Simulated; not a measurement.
Cr (bcc (W type)): measured values beside static-lattice DFT from the program (plane waves, PAW), each functional on its own relaxed cell.

Basis and source of the measured values:
- a, V: static lattice; 0 K; corrected for temperature and zero-point phonon effects; as given in H. Levämäki, M. P. J. Punkkinen, K. Kokko et al., Physical Review B (2014), arXiv:1402.3671

```tsv
quantity	measured	LDA	PBE	PBE+D3(BJ)	PBEsol	r²SCAN	r²SCAN+D4
a (Å)	2.877	2.788	…	2.832	2.814	2.962	2.948
V (Å³/atom)	11.91	10.84	…	11.36	11.15	12.99	12.81
```

Q: Some entries are withheld; supply them.

A: 
- a (Å), PBE: 2.866
- V (Å³/atom), PBE: 11.77

Errors where the measurement is reduced to the static lattice: a: LDA -3.1 %, PBE -0.4 %, PBE+D3(BJ) -1.5 %, PBEsol -2.2 %, r²SCAN 2.9 %, r²SCAN+D4 2.5 %; V: LDA -9.0 %, PBE -1.2 %, PBE+D3(BJ) -4.6 %, PBEsol -6.4 %, r²SCAN 9.1 %, r²SCAN+D4 7.6 %.

Spin orders computed, not proven ground states: Cr, bcc (W type) with PBE antiferromagnetic; Cr, bcc (W type) with PBE+D3(BJ) antiferromagnetic; Cr, bcc (W type) with r²SCAN antiferromagnetic; Cr, bcc (W type) with r²SCAN+D4 antiferromagnetic. Began spin-polarised and lost the moments: Cr, bcc (W type) with LDA; Cr, bcc (W type) with PBEsol. All cells were relaxed under the symmetry of their starts (and spin orders); stability against distortions was not tested throughout. Cells of antiferromagnets are given as chemical subcells.

Potentials: the earlier of the program's two PAW sets. The files were generated under PBE; for other functionals the program regenerates the frozen cores, and for LDA and PBEsol the local potential too.

The program is a plane-wave DFT code.
